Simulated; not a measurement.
# SiP₂ (singlet): one geometry, many settings at a displaced geometry (v1)

Aim: run SiP₂ (singlet) at one geometry under a spread of methods and options, and see what each costs and gives.

Program: an electronic-structure code, Gaussian basis. Level of theory: the settings change from run to run. These are calculated values, not measurements.

15 further runs of the same task are left out: 4 that didn't finish, 11 set aside as unsound or not needed. Runs told in other sessions of the task aren't counted.

## (1) The system

The geometry is a PBE0/def2-TZVP stationary point (not a proven minimum) with its atoms shifted at random (size 0.040 Å).

3 atoms, charge 0, spin multiplicity 1.

Atoms are counted from 1 here; the program's logs count them from 0.

Bond lengths: P1–P2 2.034 Å, P1–Si3 2.285 Å, P2–Si3 2.229 Å. Angles: P2–P1–Si3 61.8°, P1–P2–Si3 64.6°, P1–Si3–P2 53.6°.

## (2) HF/aug-cc-pVDZ

Input file in.yaml:

```yaml
crystal:
  periodic: [false, false, false]
  atoms:
    - {symbol: P, position_ang: [-0.014416, -1.033206, 0.633754]}
    - {symbol: P, position_ang: [-0.015249, 1.001239, 0.622601]}
    - {symbol: Si, position_ang: [0.032715, 0.035255, -1.385557]}
basis:
  gaussian: {orbitals: aug-cc-pVDZ}
magnetization: {spin_polarized: false}
hamiltonian: {xc: hf}
scf: {lower_state_search: full}
output: {forces: true, orbitals: {seedname: orbitals}}
```

Started as:

```console
> dft run in.yaml --threads 1 --pin off --events-out ev --progress --plain --max-ram 2393MiB
```

Log:

```text
Functional definition: HF
  name "HF"
  cite "Fock, Z. Phys. 61, 126 (1930) doi:10.1007/BF01340294"
  parent pbe
  exchange = exact_x
  correlation = 0
840 factors; integrals over basis functions are off by at most 7.2e-4 eV
mean field evaluation 1: about -26405.1897 eV, gradient 8.7e0 eV
mean field evaluation 2: about -26405.1905 eV, gradient 8.7e0 eV
mean field evaluation 4: about -26405.6926 eV, gradient 1.8e0 eV
mean field evaluation 8: about -26405.7164 eV, gradient 2.3e-4 eV
mean field -26405.71643846 eV, -970.3921806759 hartree, gradient 1.2e-5 eV, S^2 0.000000; 0 other end points of the search recorded, 0 dependent functions left out
the calculation of the forces begins
reference -26405.71643846 eV, -970.3921806759 hartree; 22, 22 occupied and 59, 59 virtual orbitals, 840 factors
Total energy: -26405.71643846 eV, -970.3921806759 hartree
Atom 0 at    -0.014416    -1.033206     0.633754 Å, force     0.013783    -0.200951    -0.578834 eV/Å
Atom 1 at    -0.015249     1.001239     0.622601 Å, force    -0.002033     0.545441     0.073590 eV/Å
Atom 2 at     0.032715     0.035255    -1.385557 Å, force    -0.011751    -0.344489     0.505243 eV/Å
Dipole moment:     0.002497     0.006389    -0.105853 e Å
```

Wall time 1.5 s (1 thread of Arm Neoverse V1, shared host).

## (3) MP2 on UHF/cc-pVDZ

Input file in.yaml:

```yaml
crystal:
  periodic: [false, false, false]
  atoms:
    - {symbol: P, position_ang: [-0.014416, -1.033206, 0.633754]}
    - {symbol: P, position_ang: [-0.015249, 1.001239, 0.622601]}
    - {symbol: Si, position_ang: [0.032715, 0.035255, -1.385557]}
basis:
  gaussian: {orbitals: cc-pVDZ}
magnetization: {spin_polarized: true, initial_magnetization: 0}
correlation: {method: mp2, electrons: outside_noble_gas}
output: {forces: true}
```

Same command.

Log (excerpt; [...] marks lines left out):

```text
Functional definition: HF
  name "HF"
  cite "Fock, Z. Phys. 61, 126 (1930) doi:10.1007/BF01340294"
  parent pbe
[...]
570 factors; integrals over basis functions are off by at most 1.2e-3 eV
[...]
mean field -26405.56903552 eV, -970.3867637178 hartree, gradient 5.0e-6 eV, S^2 0.000000; 6 other end points of the search recorded, 0 dependent functions left out
15 core orbitals not correlated: weight in the atoms' cores, before any rotation towards them, 1.000 or more for the frozen orbitals, at most 0.000 for the correlated occupied ones
reference -26405.56903552 eV, -970.3867637178 hartree; 7, 7 occupied and 32, 32 virtual orbitals, 570 factors
second order -8.19367821 eV of doubles, -0.00000000 eV of singles
[...]
Total energy: -26413.76271373 eV, -970.6878758381 hartree
Atom 0 at    -0.014416    -1.033206     0.633754 Å, force     0.007814    -1.322372    -0.300588 eV/Å
Atom 1 at    -0.015249     1.001239     0.622601 Å, force    -0.009854     1.671944     0.378973 eV/Å
Atom 2 at     0.032715     0.035255    -1.385557 Å, force     0.002040    -0.349572    -0.078385 eV/Å
Dipole moment:     0.001088     0.007415    -0.046230 e Å
```

Wall time 2.4 s (1 thread of Arm Neoverse V1, shared host).

From the report: ⟨S²⟩ of the determinant 0.000 (pure singlet: 0.00).

## (4) CISD/def2-SVP

Input file in.yaml:

```yaml
crystal:
  periodic: [false, false, false]
  atoms:
    - {symbol: P, position_ang: [-0.014416, -1.033206, 0.633754]}
    - {symbol: P, position_ang: [-0.015249, 1.001239, 0.622601]}
    - {symbol: Si, position_ang: [0.032715, 0.035255, -1.385557]}
basis:
  gaussian: {orbitals: def2-SVP}
correlation: {active_space: {ras: {orbitals: [7, 0, 32], electrons: 14, max_holes: 2, max_particles: 2}, fixed_orbitals: true}}
```

Same command.

Log:

```text
Functional definition: HF
  name "HF"
  cite "Fock, Z. Phys. 61, 126 (1930) doi:10.1007/BF01340294"
  parent pbe
  exchange = exact_x
  correlation = 0
482 factors; integrals over basis functions are off by at most 1.5e-3 eV
mean field evaluation 1: about -26396.5497 eV, gradient 8.0e0 eV
mean field evaluation 2: about -26396.5524 eV, gradient 8.0e0 eV
mean field evaluation 4: about -26396.9550 eV, gradient 1.4e0 eV
mean field evaluation 8: about -26396.9680 eV, gradient 4.4e-3 eV
mean field evaluation 16: about -26391.6100 eV, gradient 4.9e-1 eV
mean field -26396.96804274 eV, -970.0706830632 hartree, gradient 2.1e-6 eV, S^2 0.000000; 1 other end points of the search recorded, 0 dependent functions left out
reference -26396.96804274 eV, -970.0706830632 hartree; 22, 22 occupied and 32, 32 virtual orbitals, 482 factors
state -26404.68568249 eV, -970.3543010927 hartree
Total energy: -26404.68568249 eV, -970.3543010927 hartree
```

Wall time 1.4 s (1 thread of Arm Neoverse V1, shared host).

From the report: 37,335 determinants.

## (5) MP2 on RHF/def2-SVP

in.yaml: that of step 4 with these lines changed.

```diff
@@ -8,2 +8,4 @@
   gaussian: {orbitals: def2-SVP}
-correlation: {active_space: {ras: {orbitals: [7, 0, 32], electrons: 14, max_holes: 2, max_particles: 2}, fixed_orbitals: true}}
+magnetization: {spin_polarized: false}
+correlation: {method: mp2, electrons: outside_noble_gas}
+output: {forces: true}
```

The command is unchanged.

Log (excerpt; [...] marks lines left out):

```text
Functional definition: HF
  name "HF"
  cite "Fock, Z. Phys. 61, 126 (1930) doi:10.1007/BF01340294"
  parent pbe
[...]
482 factors; integrals over basis functions are off by at most 1.5e-3 eV
[...]
mean field -26396.96804274 eV, -970.0706830632 hartree, gradient 2.1e-6 eV, S^2 0.000000; 1 other end points of the search recorded, 0 dependent functions left out; unrestricted orbitals would lower it
15 core orbitals not correlated: weight in the atoms' cores, before any rotation towards them, 1.000 or more for the frozen orbitals, at most 0.000 for the correlated occupied ones
reference -26396.96804274 eV, -970.0706830632 hartree; 7, 7 occupied and 32, 32 virtual orbitals, 482 factors
second order -8.07435219 eV of doubles, -0.00000000 eV of singles
[...]
Total energy: -26405.04239493 eV, -970.3674100332 hartree
Atom 0 at    -0.014416    -1.033206     0.633754 Å, force     0.013965    -0.738479    -0.574271 eV/Å
Atom 1 at    -0.015249     1.001239     0.622601 Å, force    -0.002399     1.085072     0.076804 eV/Å
Atom 2 at     0.032715     0.035255    -1.385557 Å, force    -0.011566    -0.346593     0.497466 eV/Å
Dipole moment:     0.000789     0.007545    -0.033555 e Å
```

Wall time 0.96 s (1 thread of Arm Neoverse V1, shared host).

## (6) CCSDT on RHF/cc-pVDZ

in.yaml: that of step 5 with these lines changed.

```diff
@@ -7,5 +7,4 @@
 basis:
-  gaussian: {orbitals: def2-SVP}
+  gaussian: {orbitals: cc-pVDZ}
 magnetization: {spin_polarized: false}
-correlation: {method: mp2, electrons: outside_noble_gas}
-output: {forces: true}
+correlation: {method: ccsdt, electrons: valence}
```

The command is unchanged.

Log (excerpt; [...] marks lines left out):

```text
Functional definition: HF
  name "HF"
  cite "Fock, Z. Phys. 61, 126 (1930) doi:10.1007/BF01340294"
  parent pbe
[...]
1047 factors; integrals over basis functions are off by at most 1.7e-7 eV
[...]
mean field -26405.56911738 eV, -970.3867667261 hartree, gradient 7.0e-6 eV, S^2 0.000000; 1 other end points of the search recorded, 0 dependent functions left out
15 core orbitals not correlated: weight in the atoms' cores, before any rotation towards them, 1.000 or more for the frozen orbitals, at most 0.000 for the correlated occupied ones
reference -26405.56911738 eV, -970.3867667261 hartree; 7, 7 occupied and 32, 32 virtual orbitals, 1047 factors
second order -8.19373454 eV of doubles, -0.00000000 eV of singles
cycle   1  -8.50877600 eV  change   -3.2e-1 eV  update   1.3e-1
[...]
cycle  16  -9.47053780 eV  change   -1.2e-6 eV  update   9.3e-7
Total energy: -26415.03965517 eV, -970.7348025707 hartree
```

Wall time 7 s (1 thread of Arm Neoverse V1, shared host).

From the report: correlation -9.4705 eV; T1 0.019; largest double amplitude 0.13.

## (7) BCCD(T) on UHF/6-31G*

in.yaml: that of step 6 with these lines changed.

```diff
@@ -7,4 +7,5 @@
 basis:
-  gaussian: {orbitals: cc-pVDZ}
-magnetization: {spin_polarized: false}
-correlation: {method: ccsdt, electrons: valence}
+  gaussian: {orbitals: "6-31G*"}
+magnetization: {spin_polarized: true, initial_magnetization: 0}
+correlation: {method: bccd_t, electrons: valence, diis_vectors: 4}
+output: {forces: true}
```

Same command.

Log (excerpt; [...] marks lines left out):

```text
Functional definition: HF
  name "HF"
  cite "Fock, Z. Phys. 61, 126 (1930) doi:10.1007/BF01340294"
  parent pbe
[...]
498 factors; integrals over basis functions are off by at most 7.6e-4 eV
[...]
mean field -26403.86326102 eV, -970.3240776612 hartree, gradient 2.0e-6 eV, S^2 0.079360; 18 other end points of the search recorded, 0 dependent functions left out
determinant -26403.86326102 eV, -970.3240776612 hartree, with singles and doubles -26412.38954439 eV, -970.6374127958 hartree
determinant -26402.53826479 eV, -970.2753849479 hartree, with singles and doubles -26410.56141897 eV, -970.5702304257 hartree
determinant -26402.18122559 eV, -970.2622639991 hartree, with singles and doubles -26410.27670601 eV, -970.5597674175 hartree
determinant -26402.14479695 eV, -970.2609252713 hartree, with singles and doubles -26410.42059526 eV, -970.5650552497 hartree
[...]
15 core orbitals not correlated: weight in the atoms' cores, before any rotation towards them, 1.000 or more for the frozen orbitals, at most 0.000 for the correlated occupied ones
reference -26403.86326102 eV, -970.3240776612 hartree; 7, 7 occupied and 35, 35 virtual orbitals, 498 factors
second order -7.65474579 eV of doubles, -0.00000000 eV of singles
cycle   1  -8.50412184 eV  change    2.2e-2 eV  update   1.7e-2
[...]
cycle  18  -8.50917712 eV  change   -2.7e-8 eV  update   1.3e-7
perturbative correction -0.51964721 eV, -0.0190966828 hartree
[...]
Total energy: -26412.89208535 eV, -970.6558808354 hartree
Atom 0 at    -0.014416    -1.033206     0.633754 Å, force     0.012569    -0.688390    -0.516310 eV/Å
Atom 1 at    -0.015249     1.001239     0.622601 Å, force    -0.003265     1.022176     0.114868 eV/Å
Atom 2 at     0.032715     0.035255    -1.385557 Å, force    -0.009304    -0.333787     0.401442 eV/Å
Dipole moment:     0.002221     0.007548    -0.094177 e Å
```

It took 21 s on 1 thread of Arm Neoverse V1, shared host.

From the report: ⟨S²⟩ of the determinant 0.079 (pure singlet: 0.00); correlation -9.0288 eV; largest double amplitude 0.12.

## (8) HF/def2-mTZVP

in.yaml: that of step 7 with these lines changed.

```diff
@@ -7,5 +7,5 @@
 basis:
-  gaussian: {orbitals: "6-31G*"}
+  gaussian: {orbitals: def2-mTZVP}
 magnetization: {spin_polarized: true, initial_magnetization: 0}
-correlation: {method: bccd_t, electrons: valence, diis_vectors: 4}
-output: {forces: true}
+hamiltonian: {xc: hf}
+output: {orbitals: {seedname: orbitals}}
```

Same command.

Log:

```text
Functional definition: HF
  name "HF"
  cite "Fock, Z. Phys. 61, 126 (1930) doi:10.1007/BF01340294"
  parent pbe
  exchange = exact_x
  correlation = 0
527 factors; integrals over basis functions are off by at most 1.4e-3 eV
mean field evaluation 1: about -26404.8199 eV, gradient 6.0e0 eV
mean field evaluation 2: about -26404.8276 eV, gradient 6.0e0 eV
mean field evaluation 4: about -26405.2733 eV, gradient 1.2e0 eV
mean field evaluation 8: about -26405.2924 eV, gradient 9.2e-3 eV
mean field evaluation 16: about -26405.2955 eV, gradient 4.2e-2 eV
mean field evaluation 32: about -26405.2844 eV, gradient 2.6e-1 eV
mean field evaluation 64: about -26405.2293 eV, gradient 5.2e-1 eV
mean field evaluation 96: about -26403.0805 eV, gradient 6.1e0 eV
mean field evaluation 128: about -26405.2957 eV, gradient 1.0e-5 eV
mean field -26405.29573141 eV, -970.3767199771 hartree, gradient 1.0e-5 eV, S^2 0.081377; 3 other end points of the search recorded, 0 dependent functions left out
reference -26405.29573141 eV, -970.3767199771 hartree; 22, 22 occupied and 44, 44 virtual orbitals, 527 factors
Total energy: -26405.29573141 eV, -970.3767199771 hartree
```

Wall time 3.5 s (1 thread of Arm Neoverse V1, shared host).

From the report: ⟨S²⟩ of the determinant 0.081 (pure singlet: 0.00).

## (9) CCSD on RHF/cc-pVDZ

Input file in.yaml:

```yaml
crystal:
  periodic: [false, false, false]
  atoms:
    - {symbol: P, position_ang: [-0.014416, -1.033206, 0.633754]}
    - {symbol: P, position_ang: [-0.015249, 1.001239, 0.622601]}
    - {symbol: Si, position_ang: [0.032715, 0.035255, -1.385557]}
basis:
  gaussian: {orbitals: cc-pVDZ}
magnetization: {spin_polarized: false}
correlation: {method: ccsd, electrons: outside_noble_gas}
output: {forces: true}
```

Launched as before.

Log (excerpt; [...] marks lines left out):

```text
Functional definition: HF
  name "HF"
  cite "Fock, Z. Phys. 61, 126 (1930) doi:10.1007/BF01340294"
  parent pbe
[...]
570 factors; integrals over basis functions are off by at most 1.2e-3 eV
[...]
mean field -26405.56903552 eV, -970.3867637178 hartree, gradient 7.0e-6 eV, S^2 0.000000; 1 other end points of the search recorded, 0 dependent functions left out
15 core orbitals not correlated: weight in the atoms' cores, before any rotation towards them, 1.000 or more for the frozen orbitals, at most 0.000 for the correlated occupied ones
reference -26405.56903552 eV, -970.3867637178 hartree; 7, 7 occupied and 32, 32 virtual orbitals, 570 factors
second order -8.19367821 eV of doubles, -0.00000000 eV of singles
cycle   1  -8.50876015 eV  change   -3.2e-1 eV  update   1.0e-1
[...]
cycle  12  -8.93831644 eV  change    6.8e-7 eV  update   1.1e-6
[...]
Total energy: -26414.50735196 eV, -970.7152407883 hartree
Atom 0 at    -0.014416    -1.033206     0.633754 Å, force     0.007521    -1.098431    -0.293301 eV/Å
Atom 1 at    -0.015249     1.001239     0.622601 Å, force    -0.009758     1.443424     0.380099 eV/Å
Atom 2 at     0.032715     0.035255    -1.385557 Å, force     0.002237    -0.344993    -0.086798 eV/Å
Dipole moment:     0.001514     0.005261    -0.064220 e Å
```

It took 2.1 s on 1 thread of Arm Neoverse V1, shared host.

From the report: correlation -8.9383 eV; T1 0.018; largest double amplitude 0.11.

## (10) BCCD on UHF/STO-3G

in.yaml: that of step 9 with these lines changed.

```diff
@@ -7,5 +7,5 @@
 basis:
-  gaussian: {orbitals: cc-pVDZ}
-magnetization: {spin_polarized: false}
-correlation: {method: ccsd, electrons: outside_noble_gas}
+  gaussian: {orbitals: STO-3G}
+magnetization: {spin_polarized: true, initial_magnetization: 0}
+correlation: {method: bccd, electrons: outside_noble_gas}
 output: {forces: true}
```

The command is unchanged.

Log (excerpt; [...] marks lines left out):

```text
Functional definition: HF
  name "HF"
  cite "Fock, Z. Phys. 61, 126 (1930) doi:10.1007/BF01340294"
  parent pbe
[...]
288 factors; integrals over basis functions are off by at most 1.6e-5 eV
[...]
mean field -26105.33150468 eV, -959.3532379679 hartree, gradient 2.5e-6 eV, S^2 0.550314; 14 other end points of the search recorded, 0 dependent functions left out
determinant -26105.33150468 eV, -959.3532379679 hartree, with singles and doubles -26109.40671437 eV, -959.5029991617 hartree
determinant -26103.74487994 eV, -959.2949305842 hartree, with singles and doubles -26106.89948351 eV, -959.4108601270 hartree
determinant -26103.74287260 eV, -959.2948568155 hartree, with singles and doubles -26106.70883626 eV, -959.4038539699 hartree
determinant -26103.68010734 eV, -959.2925502350 hartree, with singles and doubles -26107.06962978 eV, -959.4171128871 hartree
[...]
15 core orbitals not correlated: weight in the atoms' cores, before any rotation towards them, 1.000 or more for the frozen orbitals, at most 0.000 for the correlated occupied ones
reference -26105.33150468 eV, -959.3532379679 hartree; 7, 7 occupied and 5, 5 virtual orbitals, 288 factors
second order -2.86201327 eV of doubles, -0.00000000 eV of singles
cycle   1  -4.11664812 eV  change   -4.1e-2 eV  update   8.8e-2
[...]
cycle  16  -4.06786362 eV  change   -2.1e-7 eV  update   2.2e-7
WARN: the results are in doubt because among natural orbitals full CI differs from the method by -0.113 eV
[...]
Total energy: -26109.39936831 eV, -959.5027291987 hartree
Atom 0 at    -0.014416    -1.033206     0.633754 Å, force     0.032830     0.039364    -1.390492 eV/Å
Atom 1 at    -0.015249     1.001239     0.622601 Å, force     0.011823     0.454521    -0.510825 eV/Å
Atom 2 at     0.032715     0.035255    -1.385557 Å, force    -0.044653    -0.493885     1.901318 eV/Å
Dipole moment:     0.002475     0.001580    -0.104811 e Å
In doubt: among natural orbitals full CI differs from the method by -0.113 eV
```

Run time: 3.2 s. Hardware: 1 thread of Arm Neoverse V1, shared host.

From the report: ⟨S²⟩ of the determinant 0.550 (pure singlet: 0.00); correlation -4.0679 eV; largest double amplitude 0.19. Mind the lines of doubt at the end of the log.

## (11) The runs in one table

 † marks a result that the program doubts.

| level | correlated | functions | energy (eV) | time |
| --- | --- | --- | --- | --- |
| HF/aug-cc-pVDZ |  | 81 | -26405.7164 | 1.5 s |
| MP2 on UHF/cc-pVDZ | outside noble gas | 54 | -26413.7627 | 2.4 s |
| CISD/def2-SVP | outside noble gas | 54 | -26404.6857 | 1.4 s |
| MP2 on RHF/def2-SVP | outside noble gas | 54 | -26405.0424 | 0.96 s |
| CCSDT on RHF/cc-pVDZ | valence | 54 | -26415.0397 | 7 s |
| BCCD(T) on UHF/6-31G* | valence | 57 | -26412.8921 | 21 s |
| HF/def2-mTZVP |  | 66 | -26405.2957 | 3.5 s |
| CCSD on RHF/cc-pVDZ | outside noble gas | 54 | -26414.5074 | 2.1 s |
| BCCD on UHF/STO-3G † | outside noble gas | 27 | -26109.3994 | 3.2 s |

## (12) What came out

```
quantity                        value
    runs                            9
quickest  MP2 on RHF/def2-SVP, 0.96 s
 slowest  BCCD(T) on UHF/6-31G*, 21 s
```

Total energies in different bases, with other cores or another treatment of relativity can't be set against each other. BCCD(T) on UHF/6-31G* took 22 times as long as MP2 on RHF/def2-SVP; the jobs differ in more than the method.
